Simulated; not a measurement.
**SiPF (triplet): relaxing a cheap start**

Aim: relax a generated start of SiPF (triplet) and see which bonds hold.

Program: an electronic-structure code, Gaussian basis. Level of theory: UKS PBE0/def2-TZVP. These are calculated values, not measurements.

### Step 1. Where the work starts

3 atoms, charge 0, spin multiplicity 3.

Atoms are counted from 1 here; the program's logs count them from 0.

Bond lengths: F1–P2 1.680 Å, P2–Si3 2.249 Å. Angles: F1–P2–Si3 95.3°.

The start was built by rule and, where that kept it together, relaxed with GFN2-xTB. Sticks and bond lists go by distance. 

### Step 2. Relaxation

in.yaml reads:

```yaml
crystal:
  periodic: [false, false, false]
  atoms:
    - {symbol: F, position_ang: [-1.469653, -0.547858, -0.005152]}
    - {symbol: P, position_ang: [-0.420470, 0.764036, 0.006424]}
    - {symbol: Si, position_ang: [1.457855, -0.472010, -0.003600]}
basis:
  gaussian: {orbitals: def2-TZVP}
magnetization: {spin_polarized: true, initial_magnetization: 2}
hamiltonian: {xc: pbe0}
relax: {f_tol: 0.004, max_steps: 80}
```

Command:

```bash
$ dft run in.yaml --threads 1 --pin off --events-out ev --progress --plain --max-ram 2176MiB
```

What it wrote, shortened:

```text
Functional definition: PBE0
  name "PBE0"
  cite "Adamo & Barone, J. Chem. Phys. 110, 6158 (1999) doi:10.1063/1.478522"
  cite "Perdew, Burke & Ernzerhof, Phys. Rev. Lett. 77, 3865 (1996) doi:10.1103/PhysRevLett.77.3865"
  parent pbe
[...]
706 factors; their error is unknown
[...]
mean field -19872.99990267 eV, -730.3192760200 hartree, gradient 6.1e-6 eV, S^2 2.011440; 4 other end points of the search recorded, 0 dependent functions left out
[...]
reference -19872.99992612 eV, -730.3192768819 hartree; 20, 18 occupied and 85, 87 virtual orbitals, 706 factors
relax step   1: F+E_penalty+E_count = -19872.99990267 eV  Δ(F+E_penalty+E_count) = +0.000e0 eV  max|allowed force component| = 1.592e0 eV/Å  Δτ_max = 0.0000 Å  (86 SCF iters, accepted)
[...]
relax step   5: F+E_penalty+E_count = -19873.10985006 eV  Δ(F+E_penalty+E_count) = -5.760e-4 eV  max|allowed force component| = 6.636e-2 eV/Å  Δτ_max = 0.0156 Å  (55 SCF iters, accepted)
[...]
relax step   6: F+E_penalty+E_count = -19873.11019207 eV  Δ(F+E_penalty+E_count) = -3.420e-4 eV  max|allowed force component| = 1.769e-3 eV/Å  Δτ_max = 0.0063 Å  (55 SCF iters, accepted)
706 factors; their error is unknown
[...]
mean field -19873.11019207 eV, -730.3233290808 hartree, gradient 1.8e-6 eV, S^2 2.011648; 4 other end points of the search recorded, 0 dependent functions left out
[...]
reference -19873.11021540 eV, -730.3233299382 hartree; 20, 18 occupied and 85, 87 virtual orbitals, 706 factors
Total energy: -19873.11021540 eV, -730.3233299382 hartree
Atom 0 at    -1.556110    -0.482640    -0.004619 Å, force    -0.000157    -0.001248    -0.000011 eV/Å
Atom 1 at    -0.408954     0.650008     0.005449 Å, force     0.000382     0.001769     0.000015 eV/Å
Atom 2 at     1.532797    -0.423200    -0.003158 Å, force    -0.000226    -0.000521    -0.000005 eV/Å
Dipole moment:     0.157985     0.049208     0.000471 e Å
```

Wall time 48 s (1 thread of Arm Neoverse V2, shared host); peak memory 0.28 GiB.

Relaxation path:

| step | energy from step 1 (eV) | largest force component (eV/Å) |
| --- | --- | --- |
| 1 | 0.0000 | 1.5916 |
| 2 | -0.0252 | 1.3972 |
| 3 | -0.0855 | 0.7730 |
| 4 | -0.1094 | 0.1539 |
| 5 | -0.1099 | 0.0664 |
| 6 | -0.1103 | 0.0018 |

Bond lengths before and after, largest changes first:

| bond | before (Å) | after (Å) | change (Å) |
| --- | --- | --- | --- |
| F1–P2 | 1.680 | 1.612 | -0.068 |
| P2–Si3 | 2.249 | 2.219 | -0.030 |

Mulliken charges at the end point, from the report:

| atom | value (e) |
| --- | --- |
| F1 | -0.24 |
| P2 | 0.18 |
| Si3 | 0.06 |

At the end: Bond lengths: F1–P2 1.612 Å, P2–Si3 2.219 Å. Angles: F1–P2–Si3 106.4°.

### Step 3. Outcome

| quantity | value |
| --- | --- |
| steps | 6 |
| energy gained | 0.110 eV |
| shift from the start (rms) | 0.105 Å |
| total energy | -19873.1102 eV |
| dipole moment | 0.79 D |
| ⟨S²⟩ | 2.012 |

In words: The bonds of the start are those of the end. F1–P2 went from 1.680 to 1.612 Å. No vibrations were run, so this is a stationary point, not a proven minimum, and this spin need not be the ground state's.
